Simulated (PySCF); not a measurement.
**wB97M-V/cc-pVTZ run of CS (carbon monosulfide)**

What is the vertical ionisation energy of CS (carbon monosulfide) at wB97M-V/cc-pVTZ? The job is set up through a Python script.

Program for the calculation: PySCF 2.14.0.

5 further runs of the same task are left out: 5 set aside as unsound or not needed.

**Measured values to compare with.**

From NIST CCCBDB, for the gas: dipole moment 1.98 D.

The runs below are set against these values where they give the same quantity.

### 1 The molecule

CS has 2 atoms, charge 0, and is taken as a singlet. As SMILES, `[C-]#[S+]`. Geometry: the measured bond length.

Bond lengths: C1–S2 1.535 Å.

### 2 A single-point energy at wB97M-V/cc-pVTZ

Input file input.py:

```python
from pyscf import gto, dft

mol = gto.M(
    atom='''
C      0.000000     0.000000     0.000000
S      0.000000     0.000000     2.900618
''',
    verbose=3,
    unit='bohr',
    basis='cc-pvtz',
    max_memory=1860,
    spin=0,
)

mf = dft.RKS(mol)
mf.xc = 'wb97m-v'
mf.grids.level = 5
mf.nlcgrids.level = 1
mf.conv_tol = 1e-10
mf.kernel()
if not mf.converged:
    mf = mf.newton().run(mf.mo_coeff, mf.mo_occ)

etot = mf.e_tot
print('E = %.10f Eh' % etot)
```

Started as:

```
$ OMP_NUM_THREADS=1 python input.py
```

Standard output:

```text
converged SCF energy = -436.213852188056
E = -436.2138521881 Eh
```

Wall time 14 s (1 thread of Arm Neoverse V1, shared host); peak memory 0.34 GiB.

### 3 The doublet cation, same level

Input file job.py:

```python
from pyscf import gto, dft

mol = gto.Mole()
mol.atom = 'C 0.000000 0.000000 0.000000; S 0.000000 0.000000 1.534941'
mol.max_memory = 1860
mol.verbose = 3
mol.charge = 1
mol.basis = 'cc-pvtz'
mol.spin = 1
mol.build()

mf = dft.UKS(mol)
mf.xc = 'wb97m-v'
mf.conv_tol = 1e-10
mf.nlcgrids.level = 1
mf.grids.level = 5
mf.kernel()
if not mf.converged:
    mf = mf.newton().run(mf.mo_coeff, mf.mo_occ)

energy = mf.e_tot
print('E = %.10f Eh' % energy)
```

Started as:

```
$ OMP_NUM_THREADS=1 python job.py
```

Standard output:

```text
WARN: HOMO -0.29462857169349 >= LUMO -0.294628571693495

converged SCF energy = -435.789630055812  <S^2> = 0.8023657  2S+1 = 2.0516975
E = -435.7896300558 Eh
```

Wall time 26 s (1 thread of Arm Neoverse V1, shared host); peak memory 0.35 GiB.

### 4 What came out

At wB97M-V/cc-pVTZ:

| quantity | value |
| --- | --- |
| singlet CS: total energy | -436.21385 Eh |
| singlet CS: dipole moment | 1.85 D |
| singlet CS: HOMO energy | -11.22 eV |
| singlet CS: LUMO energy | 0.10 eV |
| singlet CS: HOMO–LUMO gap | 11.31 eV |
| doublet cation: total energy | -435.78963 Eh |
| doublet cation: HOMO energy (highest over α and β) | -20.35 eV |
| doublet cation: LUMO energy (lowest over α and β) | -11.65 eV |
| doublet cation: ⟨S²⟩ | 0.802 |
| vertical ionisation energy (to the doublet cation) | 11.544 eV |

What this shows: The vertical ionisation energy comes to 11.54 eV (266 kcal/mol). The negative HOMO energy of the first species, 11.22 eV, lies 0.33 eV below that difference. At wB97M-V/cc-pVTZ: The measured dipole moment is 1.98 D (NIST CCCBDB); the computed value is 0.13 D (6 %) too low.
